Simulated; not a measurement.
# CHB (singlet): correlated methods under varied settings at distance C2–H3 = 1.507 Å

What do other methods and options give for CHB (singlet) at this geometry, and how long do they take?

The runs use an electronic-structure code, Gaussian basis; the settings change from run to run.

17 further runs of the same task are left out: 7 that didn't finish, 10 set aside as unsound or not needed.

**1. The system**

The geometry derives from a PBE0/def2-TZVP stationary point (not a proven minimum). One bond is set to the value named and the two fragments are kept rigid.

3 atoms, charge 0, spin multiplicity 1.

Atoms are counted from 1 here; the program's logs count them from 0.

Bond lengths: B1–C2 1.383 Å.

As a file:

```xyz
3
CHB
B     0.00000    0.07354    0.79784
C     0.00000   -0.13183   -0.56978
H     0.00000    0.78212   -1.76800
```

**2. BCCD(T)/cc-pVDZ**

Contents of in.yaml:

```yaml
crystal:
  periodic: [false, false, false]
  atoms:
    - {symbol: B, position_ang: [0.000000, 0.073543, 0.797841]}
    - {symbol: C, position_ang: [0.000000, -0.131834, -0.569778]}
    - {symbol: H, position_ang: [0.000000, 0.782125, -1.767996]}
basis:
  gaussian: {orbitals: cc-pVDZ}
magnetization: {spin_polarized: false}
hamiltonian: {xc: {name: PBE0}}
correlation: {method: bccd_t, electrons: outside_noble_gas}
```

The run is started by

```bash
dft run in.yaml --threads 1 --pin off --events-out ev --progress --plain --max-ram 2393MiB
```

Output, cut to the lines that bear on the results:

```text
Functional definition: PBE0
  name "PBE0"
  cite "Adamo & Barone, J. Chem. Phys. 110, 6158 (1999) doi:10.1063/1.478522"
  cite "Perdew, Burke & Ernzerhof, Phys. Rev. Lett. 77, 3865 (1996) doi:10.1103/PhysRevLett.77.3865"
  parent pbe
[...]
310 factors; integrals over basis functions are off by at most 1.3e-3 eV
[...]
mean field -1718.27473327 eV, -63.1454317591 hartree, gradient 1.3e-6 eV, S^2 0.000000; 4 other end points of the search recorded, 0 dependent functions left out; unrestricted orbitals would lower it
[...]
unrestricted determinant -1711.20017127 eV, -62.8854464010 hartree, S^2 1.3696
2 core orbitals not correlated: weight in the atoms' cores, before any rotation towards them, 1.000 or more for the frozen orbitals, at most 0.000 for the correlated occupied ones
reference -1708.47056686 eV, -62.7851352893 hartree; 4, 4 occupied and 27, 27 virtual orbitals, 310 factors
second order -6.72116327 eV of doubles, -0.20807863 eV of singles
cycle   1  -6.47131945 eV  change    4.5e-1 eV  update   1.5e-1
[...]
cycle  18  -7.25563321 eV  change    2.2e-7 eV  update   1.1e-6
perturbative correction -0.63149500 eV, -0.0232070131 hartree
Total energy: -1716.35769508 eV, -63.0749819050 hartree
```

It took 0.66 s on 1 thread of Intel Xeon 6975P-C, shared host.

From the report: correlation -7.8871 eV; largest double amplitude 0.31.

**3. CCSDT(Q) on RHF/def2-SVP**

in.yaml, as its differences from that of step 2:

```diff
@@ -7,5 +7,6 @@
 basis:
-  gaussian: {orbitals: cc-pVDZ}
+  gaussian: {orbitals: def2-SVP}
 magnetization: {spin_polarized: false}
-hamiltonian: {xc: {name: PBE0}}
-correlation: {method: bccd_t, electrons: outside_noble_gas}
+correlation: {method: ccsdt_q, electrons: valence}
+accuracy: high
+scf: {omitted_lower_state_checks: [cluster_reference]}
```

Launched as before.

Output, cut to the lines that bear on the results:

```text
Functional definition: HF
  name "HF"
  cite "Fock, Z. Phys. 61, 126 (1930) doi:10.1007/BF01340294"
  parent pbe
[...]
692 factors; integrals over basis functions are off by at most 3.1e-9 eV
[...]
mean field -1707.21838388 eV, -62.7391184133 hartree, gradient 2.4e-8 eV, S^2 0.000000; 11 other end points of the search recorded, 0 dependent functions left out; unrestricted orbitals would lower it
2 core orbitals not correlated: weight in the atoms' cores, before any rotation towards them, 1.000 or more for the frozen orbitals, at most 0.000 for the correlated occupied ones
reference -1707.21838388 eV, -62.7391184133 hartree; 4, 4 occupied and 27, 27 virtual orbitals, 692 factors
second order -5.30657826 eV of doubles, -0.00000000 eV of singles
cycle   1  -5.72476916 eV  change   -4.2e-1 eV  update   1.7e-1
[...]
cycle  59  -7.58626368 eV  change   2.0e-10 eV  update  1.4e-10
perturbative correction -0.26839398 eV, -0.0098632968 hartree
WARN: the results are in doubt because among natural orbitals full CI differs from the method by +0.105 eV
Total energy: -1715.07304153 eV, -63.0277717581 hartree
In doubt: among natural orbitals full CI differs from the method by +0.105 eV
Checks for a lower state left out: cluster_reference
```

Wall time 5.5 s (1 thread of Intel Xeon 6975P-C, shared host).

From the report: correlation -7.8547 eV; T1 0.291; largest double amplitude 0.50. Mind the lines of doubt at the end of the log.

**4. CCSD on RHF/cc-pVDZ**

in.yaml, as its differences from that of step 3:

```diff
@@ -7,6 +7,5 @@
 basis:
-  gaussian: {orbitals: def2-SVP}
+  gaussian: {orbitals: cc-pVDZ}
 magnetization: {spin_polarized: false}
-correlation: {method: ccsdt_q, electrons: valence}
-accuracy: high
+correlation: {method: ccsd, electrons: outside_noble_gas}
 scf: {omitted_lower_state_checks: [cluster_reference]}
```

The command is unchanged.

Output, cut to the lines that bear on the results:

```text
Functional definition: HF
  name "HF"
  cite "Fock, Z. Phys. 61, 126 (1930) doi:10.1007/BF01340294"
  parent pbe
[...]
310 factors; integrals over basis functions are off by at most 1.3e-3 eV
[...]
mean field -1708.86952978 eV, -62.7997969061 hartree, gradient 1.3e-6 eV, S^2 0.000000; 11 other end points of the search recorded, 0 dependent functions left out; unrestricted orbitals would lower it
2 core orbitals not correlated: weight in the atoms' cores, before any rotation towards them, 1.000 or more for the frozen orbitals, at most 0.000 for the correlated occupied ones
reference -1708.86952978 eV, -62.7997969061 hartree; 4, 4 occupied and 27, 27 virtual orbitals, 310 factors
second order -5.26800465 eV of doubles, -0.00000000 eV of singles
cycle   1  -5.74035550 eV  change   -4.7e-1 eV  update   1.5e-1
[...]
cycle  27  -6.93153209 eV  change    3.4e-7 eV  update   1.3e-6
WARN: the results are in doubt because among natural orbitals full CI differs from the method by -0.206 eV
Total energy: -1715.80106188 eV, -63.0545260122 hartree
In doubt: among natural orbitals full CI differs from the method by -0.206 eV
Checks for a lower state left out: cluster_reference
```

Wall time 0.33 s (1 thread of Intel Xeon 6975P-C, shared host).

From the report: correlation -6.9315 eV; T1 0.273; largest double amplitude 0.36. Mind the lines of doubt at the end of the log.

**5. BCCD(T) on RHF/aug-cc-pVDZ**

Contents of in.yaml:

```yaml
crystal:
  periodic: [false, false, false]
  atoms:
    - {symbol: B, position_ang: [0.000000, 0.073543, 0.797841]}
    - {symbol: C, position_ang: [0.000000, -0.131834, -0.569778]}
    - {symbol: H, position_ang: [0.000000, 0.782125, -1.767996]}
basis:
  gaussian: {orbitals: aug-cc-pVDZ}
magnetization: {spin_polarized: false}
correlation: {method: bccd_t, electrons: valence}
accuracy: high
scf: {lower_state_search: full}
```

The command is unchanged.

Output, cut to the lines that bear on the results:

```text
Functional definition: HF
  name "HF"
  cite "Fock, Z. Phys. 61, 126 (1930) doi:10.1007/BF01340294"
  parent pbe
[...]
1012 factors; integrals over basis functions are off by at most 2.8e-9 eV
[...]
mean field -1708.95734609 eV, -62.8030240958 hartree, gradient 2.5e-8 eV, S^2 0.000000; 12 other end points of the search recorded, 0 dependent functions left out; unrestricted orbitals would lower it
[...]
determinant -1708.95734609 eV, -62.8030240958 hartree, with singles and doubles -1715.81233854 eV, -63.0549404220 hartree
determinant -1708.92003240 eV, -62.8016528430 hartree, with singles and doubles -1716.03045752 eV, -63.0629561466 hartree
determinant -1708.81798936 eV, -62.7979028307 hartree, with singles and doubles -1714.53570346 eV, -63.0080249481 hartree
determinant -1706.77944349 eV, -62.7229876517 hartree, with singles and doubles -1714.73219363 eV, -63.0152458286 hartree
determinant -1708.95734609 eV, -62.8030240958 hartree, with singles and doubles -1716.00804850 eV, -63.0621326304 hartree
determinant -1708.92003240 eV, -62.8016528430 hartree, with singles and doubles -1716.00787488 eV, -63.0621262499 hartree
unrestricted determinant -1711.25449367 eV, -62.8874427124 hartree, S^2 1.3638
2 core orbitals not correlated: weight in the atoms' cores, before any rotation towards them, 1.000 or more for the frozen orbitals, at most 0.000 for the correlated occupied ones
reference -1708.92003240 eV, -62.8016528430 hartree; 4, 4 occupied and 49, 49 virtual orbitals, 1012 factors
second order -5.86927047 eV of doubles, -0.00000000 eV of singles
cycle   1  -6.76791137 eV  change    3.2e-1 eV  update   1.4e-1
[...]
cycle  35  -7.03337795 eV  change   3.7e-10 eV  update  3.6e-10
perturbative correction -0.65924330 eV, -0.0242267445 hartree
Total energy: -1716.61265365 eV, -63.0843514598 hartree
```

It took 6.5 s on 1 thread of Intel Xeon 6975P-C, shared host.

From the report: correlation -7.6926 eV; largest double amplitude 0.28.

**6. BCCD(T) on UHF/6-31++G****

Contents of in.yaml:

```yaml
crystal:
  periodic: [false, false, false]
  atoms:
    - {symbol: B, position_ang: [0.000000, 0.073543, 0.797841]}
    - {symbol: C, position_ang: [0.000000, -0.131834, -0.569778]}
    - {symbol: H, position_ang: [0.000000, 0.782125, -1.767996]}
basis:
  gaussian: {orbitals: "6-31++G**"}
magnetization: {spin_polarized: true, initial_magnetization: 0}
correlation: {method: bccd_t, electrons: outside_noble_gas}
output: {forces: true}
```

The command is unchanged.

Output, cut to the lines that bear on the results:

```text
Functional definition: HF
  name "HF"
  cite "Fock, Z. Phys. 61, 126 (1930) doi:10.1007/BF01340294"
  parent pbe
[...]
392 factors; integrals over basis functions are off by at most 1.1e-3 eV
[...]
mean field -1711.10648389 eV, -62.8820034533 hartree, gradient 4.5e-6 eV, S^2 1.374914; 17 other end points of the search recorded, 0 dependent functions left out
determinant -1711.10648389 eV, -62.8820034533 hartree, with singles and doubles -1716.01643854 eV, -63.0624409586 hartree
determinant -1711.01038436 eV, -62.8784718607 hartree, with singles and doubles -1716.00706663 eV, -63.0620965473 hartree
determinant -1709.66268828 eV, -62.8289449435 hartree, with singles and doubles -1714.70248980 eV, -63.0141542329 hartree
determinant -1708.60472726 eV, -62.7900655930 hartree, with singles and doubles -1714.21242920 eV, -62.9961448382 hartree
determinant -1711.10648389 eV, -62.8820034533 hartree, with singles and doubles -1716.04604342 eV, -63.0635289177 hartree
[...]
reference -1711.01038436 eV, -62.8784718607 hartree; 4, 4 occupied and 38, 38 virtual orbitals, 392 factors
second order -3.84032521 eV of doubles, -0.00000000 eV of singles
cycle   1  -5.07589046 eV  change   -2.4e-2 eV  update   5.4e-2
[...]
cycle  21  -5.05571794 eV  change    3.2e-7 eV  update   9.4e-7
perturbative correction -0.32333812 eV, -0.0118824568 hartree
WARN: in the space of 8 natural orbitals, full CI finds another state of this spin 0.244 eV below this run's state, or below the method's energy where it doesn't find this run's state
WARN: the results are in doubt because among natural orbitals full CI differs from the method by +0.350 eV
[...]
Total energy: -1716.38944042 eV, -63.0761485248 hartree
Atom 0 at     0.000000     0.073543     0.797841 Å, force    -0.000003     0.190818     1.984554 eV/Å
Atom 1 at     0.000000    -0.131834    -0.569778 Å, force     0.000006     2.916879    -5.898390 eV/Å
Atom 2 at     0.000000     0.782125    -1.767996 Å, force    -0.000003    -3.107697     3.913835 eV/Å
Dipole moment:     0.000043     0.151784    -0.031403 e Å
In doubt: among natural orbitals full CI differs from the method by +0.350 eV
```

Run time: 7.5 s. Hardware: 1 thread of Intel Xeon 6975P-C, shared host.

From the report: ⟨S²⟩ of the determinant 1.511 (pure singlet: 0.00); correlation -5.3791 eV; largest double amplitude 0.09. The determinant is far from a pure spin state, so its energy mixes those of several spin states (harmless only where they are near-degenerate, as at dissociation). The program marks this result as in doubt; its last lines say why.

**7. All runs side by side**

 † marks a result that the program doubts.

| level | correlated | functions | energy (eV) | time |
| --- | --- | --- | --- | --- |
| BCCD(T)/cc-pVDZ (on PBE0 orbitals) | outside noble gas | 33 | -1716.3577 | 0.66 s |
| CCSDT(Q) on RHF/def2-SVP † | valence | 33 | -1715.0730 | 5.5 s |
| CCSD on RHF/cc-pVDZ † | outside noble gas | 33 | -1715.8011 | 0.33 s |
| BCCD(T) on RHF/aug-cc-pVDZ | valence | 55 | -1716.6127 | 6.5 s |
| BCCD(T) on UHF/6-31++G** † | outside noble gas | 44 | -1716.3894 | 7.5 s |

**8. Results**

| quantity | value |
| --- | --- |
| runs | 5 |
| quickest | CCSD on RHF/cc-pVDZ †, 0.33 s |
| slowest | BCCD(T) on UHF/6-31++G** †, 7.5 s |

Total energies in different bases, with other cores or another treatment of relativity can't be set against each other. BCCD(T) on UHF/6-31++G** † took 23 times as long as CCSD on RHF/cc-pVDZ †; the jobs differ in more than the method.
